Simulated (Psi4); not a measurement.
**r2SCAN/def2-TZVPP run of O3 (ozone)**

Aim: the vertical singlet–triplet gap of O3 (ozone) at r2SCAN/def2-TZVPP, from 2 runs. 

The calculation is run with Psi4 1.11.

4 further runs of the same task are left out: 3 that didn't finish, 1 set aside as unsound or not needed.

**Measured values to compare with.**

From NIST CCCBDB, for the gas: dipole moment 0.53 D.

The results are compared with them further down.

### Step 1. The structure to begin with

O3: 3 atoms, total charge 0, spin state singlet. SMILES: `O=[O+][O-]`. Geometry: relaxed at PBE0-D4/def2-TZVP.

Bond lengths: O1–O2 1.238 Å, O2–O3 1.238 Å. Angles: O1–O2–O3 118.4°.

### Step 2. Energy and gradient at r2SCAN/def2-TZVPP

Input file o3.json:

```json
{
  "schema_name": "qcschema_input",
  "schema_version": 1,
  "molecule": {
    "schema_name": "qcschema_molecule",
    "schema_version": 2,
    "symbols": ["O", "O", "O"],
    "geometry": [1.60381056, -1.01270423, 0.77384285, -0.43255831, -0.60017702, -0.30122234, -1.17125225, 1.61288125, -0.4726205],
    "molecular_charge": 0,
    "molecular_multiplicity": 1,
    "fix_symmetry": "c1"
  },
  "driver": "gradient",
  "model": {
    "method": "r2scan",
    "basis": "def2-TZVPP"
  },
  "keywords": {
    "puream": true,
    "e_convergence": 1e-09,
    "d_convergence": 1e-08,
    "scf_type": "pk",
    "dft_radial_points": 99,
    "dft_spherical_points": 590,
    "scf_properties": ["MULLIKEN_CHARGES", "WIBERG_LOWDIN_INDICES", "QUADRUPOLE"]
  }
}
```

Launch:

```
$ psi4 --qcschema o3.json -n 1 --memory 1600MB
```

stdout:

```text
Psi4 1.11 release

gradient() will perform analytic gradient computation.

   => Loading Basis Set <=

    Name: DEF2-TZVPP
    Role: ORBITAL
    Keyword: BASIS

         ---------------------------------------------------------
                                   SCF
                              RKS Reference
                        1 Threads,   1525 MiB Core
         ---------------------------------------------------------

  ==> Geometry <==

    Molecular point group: c1
    Full point group: Cs

    Geometry (in Bohr), charge = 0, multiplicity = 1:

       Center              X                  Y                   Z               Mass
    ------------   -----------------  -----------------  -----------------  -----------------
         O            1.778257784094    -1.017059572726    -0.000000000000    15.994914619570
         O           -0.524153215893    -0.602758204655     0.000000000000    15.994914619570
         O           -1.254104568201     1.619817777381    -0.000000000000    15.994914619570

  Running in c1 symmetry.

  Rotational constants: A =      3.93245  B =      0.46614  C =      0.41674 [cm^-1]
  Rotational constants: A = 117891.98521  B =  13974.45958  C =  12493.52543 [MHz]
  Nuclear repulsion =   70.641648351295615

  Charge       = 0
  Multiplicity = 1
  Electrons    = 24
  Nalpha       = 12
  Nbeta        = 12

  ==> Algorithm <==

  SCF Algorithm Type is PK.
  DIIS enabled.
  MOM disabled.
  Fractional occupation disabled.
  Guess Type is SAD.
  Energy threshold   = 1.00e-09
  Density threshold  = 1.00e-08
  Integral threshold = 1.00e-12

  ==> Primary Basis <==

  Basis Set: DEF2-TZVPP
    Blend: DEF2-TZVPP
    Number of shells: 33
    Number of basis functions: 93
    Number of Cartesian functions: 108
    Spherical Harmonics?: true
    Max angular momentum: 3

  ==> DFT Potential <==

   => LibXC <=

    Version 7.1.2

   => Composite Functional: R2SCAN <=

    r2SCAN Meta-GGA XC Functional  (0.1021/acs.jpclett.0c02405)

    Deriv               =              1
    GGA                 =           TRUE
    Meta                =           TRUE

    Exchange Hybrid     =          FALSE
    MP2 Hybrid          =          FALSE

   => Exchange Functionals <=

    1.0000   XC_MGGA_X_R2SCAN

   => Correlation Functionals <=

    1.0000   XC_MGGA_C_R2SCAN

   => LibXC Density Thresholds  <==

    XC_MGGA_C_R2SCAN:  1.00E-15
    XC_MGGA_X_R2SCAN:  1.00E-11

   => Molecular Quadrature <=

    Radial Scheme          =       TREUTLER
    Pruning Scheme         =           NONE
    Nuclear Scheme         =       TREUTLER

    Blocking Scheme        =         OCTREE
    BS radius alpha        =              1
    Pruning alpha          =              1
    Radial Points          =             99
    Spherical Points       =            590
    Total Points           =         166319
    Total Blocks           =           1298
    Max Points             =            256
    Max Functions          =             91
    Weights Tolerance      =       1.00E-15

  ==> Integral Setup <==

  Using in-core PK algorithm.
   Calculation information:
      Number of atoms:                   3
      Number of AO shells:              33
      Number of primitives:             60
      Number of atomic orbitals:       108
      Number of basis functions:        93

      Integral cutoff                 1.00e-12
      Number of threads:                 1

  Performing in-core PK
  Using 19110012 doubles for integral storage.
  We computed 151348 shell quartets total.
  Whereas there are 157641 unique shell quartets.

  ==> DiskJK: Disk-Based J/K Matrices <==

    J tasked:                  Yes
    K tasked:                   No
    wK tasked:                  No
    Memory [MiB]:              570
    Schwarz Cutoff:          1E-12

  Cached 50.0% of DFT collocation blocks in 0.475 [GiB].

  Minimum eigenvalue in the overlap matrix is 2.1423831207E-03.
  Reciprocal condition number of the overlap matrix is 4.1417301528E-04.
    Using symmetric orthogonalization.

  ==> Pre-Iterations <==

  SCF Guess: Superposition of Atomic Densities via on-the-fly atomic UHF (no occupation information).

   -------------------------
    Irrep   Nso     Nmo
   -------------------------
     A         93      93
   -------------------------
    Total      93      93
   -------------------------

  ==> Iterations <==

                        Total Energy        Delta E     RMS |[F,P]|

   @RKS iter SAD:  -225.24886741263430   -2.25249e+02   0.00000e+00
   @RKS iter   1:  -225.29386572931838   -4.49983e-02   6.72879e-03 DIIS/ADIIS
   @RKS iter   2:  -224.84594814032320    4.47918e-01   1.42412e-02 DIIS/ADIIS
   @RKS iter   3:  -225.41266688500247   -5.66719e-01   1.21953e-03 DIIS/ADIIS
   @RKS iter   4:  -225.41625970055952   -3.59282e-03   3.56858e-04 DIIS/ADIIS
   @RKS iter   5:  -225.41663693074287   -3.77230e-04   5.60076e-05 DIIS
   @RKS iter   6:  -225.41658627467490    5.06561e-05   1.30226e-04 DIIS/ADIIS
   @RKS iter   7:  -225.41664662277472   -6.03481e-05   6.01026e-06 DIIS
   @RKS iter   8:  -225.41664674322470   -1.20450e-07   6.19255e-07 DIIS
   @RKS iter   9:  -225.41664674434369   -1.11899e-09   1.05271e-07 DIIS
   @RKS iter  10:  -225.41664674437396   -3.02691e-11   2.92588e-09 DIIS
  Energy and wave function converged.

  ==> Post-Iterations <==

   Electrons on quadrature grid:
      Ntotal   =   23.9999998898 ; deviation = -1.102e-07

    Orbital Energies [Eh]
    ---------------------

    Doubly Occupied:

       1A    -19.253719     2A    -19.066597     3A    -19.066594
       4A     -1.353060     5A     -1.078384     6A     -0.740841
       7A     -0.582055     8A     -0.564093     9A     -0.563398
      10A     -0.345277    11A     -0.310180    12A     -0.297496

    Virtual:

      13A     -0.213522    14A      0.064372    15A      0.154267
      16A      0.299363    17A      0.365807    18A      0.378476
      19A      0.383927    20A      0.455008    21A      0.458628
      22A      0.484860    23A      0.505051    24A      0.525933
      25A      0.572084    26A      0.722932    27A      0.770343
      28A      1.131462    29A      1.159917    30A      1.165865
      31A      1.446048    32A      1.479648    33A      1.483015
      34A      1.516409    35A      1.740491    36A      1.836669
      37A      1.946966    38A      1.975829    39A      1.995975
      40A      2.176936    41A      2.187680    42A      2.295048
      43A      2.368885    44A      2.462832    45A      2.591888
      46A      2.617833    47A      2.647626    48A      2.783909
      49A      2.800219    50A      2.825050    51A      2.895423
      52A      3.011796    53A      4.148432    54A      4.314567
      55A      4.512138    56A      4.518290    57A      4.588595
      58A      4.673058    59A      4.727911    60A      4.772880
      61A      4.964435    62A      5.142549    63A      5.144582
      64A      5.156238    65A      5.175737    66A      5.278962
      67A      5.525705    68A      5.556917    69A      5.769880
      70A      6.015270    71A      6.119420    72A      6.196071
      73A      6.202369    74A      6.263895    75A      6.333018
      76A      6.373224    77A      6.399376    78A      6.416447
      79A      6.454935    80A      6.460780    81A      6.476692
      82A      6.628566    83A      7.021051    84A      7.207548
      85A      7.289648    86A      7.350489    87A      7.573323
      88A      7.718693    89A      8.589005    90A      9.041409
      91A     43.113268    92A     43.353083    93A     43.867541

    Final Occupation by Irrep:
              A
    DOCC [    12 ]
    NA   [    12 ]
    NB   [    12 ]

  @RKS Final Energy:  -225.41664674437396

   => Energetics <=

    Nuclear Repulsion Energy =             70.6416483512956148
    One-Electron Energy =                -449.1897325421887217
    Two-Electron Energy =                 178.5923275508613415
    DFT Exchange-Correlation Energy =     -25.4608901043421731
    Empirical Dispersion Energy =           0.0000000000000000
    VV10 Nonlocal Energy =                  0.0000000000000000
    Total Energy =                       -225.4166467443739634

Computation Completed

Properties will be evaluated at   0.000000,   0.000000,   0.000000 [a0]

Properties computed using the SCF density matrix

 Multipole Moments:

 ------------------------------------------------------------------------------------
     Multipole            Electronic (a.u.)      Nuclear  (a.u.)        Total (a.u.)
 ------------------------------------------------------------------------------------

 L = 1.  Multiply by 2.5417464519 to convert [e a0] to [Debye]
 Dipole X            :         -0.1731253            0.0000000           -0.1731253
 Dipole Y            :         -0.1990707            0.0000000           -0.1990707
 Dipole Z            :          0.0000000            0.0000000            0.0000000
 Magnitude           :                                                    0.2638210

 L = 2.  Multiply by 1.3450342976 to convert [e a0^2] to [Debye ang]
 Quadrupole XX       :        -52.4262940           40.0777249          -12.3485691
 Quadrupole XY       :         28.7017991          -28.1926186            0.5091805
 Quadrupole XZ       :         -0.0000000            0.0000000            0.0000000
 Quadrupole YY       :        -44.3780983           32.1722981          -12.2058002
 Quadrupole YZ       :          0.0000000           -0.0000000            0.0000000
 Quadrupole ZZ       :        -10.6705868            0.0000000          -10.6705868
 Traceless XX        :        -16.6013009           15.9943839           -0.6069170
 Traceless YY        :         -8.5531053            8.0889571           -0.4641482
 Traceless ZZ        :         25.1544062          -24.0833410            1.0710652

 ------------------------------------------------------------------------------------
  Mulliken Charges: (a.u.)
   Center  Symbol    Alpha    Beta     Spin     Total
       1     O     4.08126  4.08126  0.00000 -0.16251
       2     O     3.83749  3.83749  0.00000  0.32502
       3     O     4.08125  4.08125  0.00000 -0.16251

   Total alpha = 12.00000, Total beta = 12.00000, Total charge = -0.00000

  Wiberg Bond Indices using Orthogonal Lowdin Orbitals:

  Irrep: 1 Size: 3 x 3

                 1                   2                   3

    1     0.00000000000000     2.20826960833481     0.63358060946923
    2     2.20826960833481     0.00000000000000     2.20829008639130
    3     0.63358060946923     2.20829008639130     0.00000000000000

  Atomic Valences:

 #  #
 Irrep: 1
      1:    2.841850217804034
      2:    4.416559694726104
      3:    2.841870695860522

	total time  =         26 seconds =       0.43 minutes

         ------------------------------------------------------------
                                   SCF GRAD
         ------------------------------------------------------------

  ==> Geometry <==

    Molecular point group: c1
    Full point group: Cs

    Geometry (in Bohr), charge = 0, multiplicity = 1:

       Center              X                  Y                   Z               Mass
    ------------   -----------------  -----------------  -----------------  -----------------
         O            1.778257784094    -1.017059572726    -0.000000000000    15.994914619570
         O           -0.524153215893    -0.602758204655     0.000000000000    15.994914619570
         O           -1.254104568201     1.619817777381    -0.000000000000    15.994914619570

  Nuclear repulsion =   70.641648351295615

  ==> Basis Set <==

  Basis Set: DEF2-TZVPP
    Blend: DEF2-TZVPP
    Number of shells: 33
    Number of basis functions: 93
    Number of Cartesian functions: 108
    Spherical Harmonics?: true
    Max angular momentum: 3

  ==> DirectJKGrad: Integral-Direct SCF Gradients <==

    Gradient:                    1
    J tasked:                  Yes
    K tasked:                   No
    wK tasked:                  No
    Integrals threads:           1
    Schwarz Cutoff:          1E-12

  ==> DFT Potential <==

   => LibXC <=

    Version 7.1.2

   => Composite Functional: R2SCAN <=

    r2SCAN Meta-GGA XC Functional  (0.1021/acs.jpclett.0c02405)

    Deriv               =              1
    GGA                 =           TRUE
    Meta                =           TRUE

    Exchange Hybrid     =          FALSE
    MP2 Hybrid          =          FALSE

   => Exchange Functionals <=

    1.0000   XC_MGGA_X_R2SCAN

   => Correlation Functionals <=

    1.0000   XC_MGGA_C_R2SCAN

   => LibXC Density Thresholds  <==

    XC_MGGA_C_R2SCAN:  1.00E-15
    XC_MGGA_X_R2SCAN:  1.00E-11

   => Molecular Quadrature <=

    Radial Scheme          =       TREUTLER
    Pruning Scheme         =           NONE
    Nuclear Scheme         =       TREUTLER

    Blocking Scheme        =         OCTREE
    BS radius alpha        =              1
    Pruning alpha          =              1
    Radial Points          =             99
    Spherical Points       =            590
    Total Points           =         166319
    Total Blocks           =           1298
    Max Points             =            256
    Max Functions          =             91
    Weights Tolerance      =       1.00E-15

  -Total Gradient:
     Atom            X                  Y                   Z
    ------   -----------------  -----------------  -----------------
       1       -0.024407740886     0.005237953205     0.000000000000
       2        0.015938569944     0.018336715750     0.000000000000
       3        0.008577843777    -0.023449708794     0.000000000000

	total time  =          8 seconds =       0.13 minutes

    Psi4 run time: 0:00:34.11
```

The result, in JSON:

```text
{
 "driver": "gradient",
 "model": {
  "method": "r2scan",
  "basis": "def2-TZVPP"
 },
 "success": true,
 "return_result": [-0.02440774088564074, 0.005237953204661611, 1.4189894720915164e-13, 0.015938569943670988, 0.018336715750392307, 2.889429786009871e-14, 0.008577843776633287, -0.023449708793556123, 2.3351533748735708e-14],
 "properties": {
  "calcinfo_nbasis": 93,
  "calcinfo_nmo": 93,
  "calcinfo_nalpha": 12,
  "calcinfo_nbeta": 12,
  "calcinfo_natom": 3,
  "nuclear_repulsion_energy": 70.64164835129561,
  "return_energy": -225.41664674437396,
  "return_gradient": [-0.02440774088564074, 0.005237953204661611, 1.4189894720915164e-13, 0.015938569943670988, 0.018336715750392307, 2.889429786009871e-14, 0.008577843776633287, -0.023449708793556123, 2.3351533748735708e-14],
  "scf_one_electron_energy": -449.1897325421887,
  "scf_two_electron_energy": 178.59232755086134,
  "scf_xc_energy": -25.460890104342173,
  "scf_dipole_moment": [-0.17312526414253243, -0.19907073825676191, 1.3595719870653078e-15],
  "scf_total_energy": -225.41664674437396,
  "scf_total_gradient": [-0.02440774088564074, 0.005237953204661611, 1.4189894720915164e-13, 0.015938569943670988, 0.018336715750392307, 2.889429786009871e-14, 0.008577843776633287, -0.023449708793556123, 2.3351533748735708e-14],
  "scf_iterations": 10
 }
}
```

Wall time 37 s (1 thread of Intel Xeon Platinum 8259CL at 2.50GHz (Skylake/Cascade Lake), shared host); peak memory 0.84 GiB.

[end of part 1 of 2]
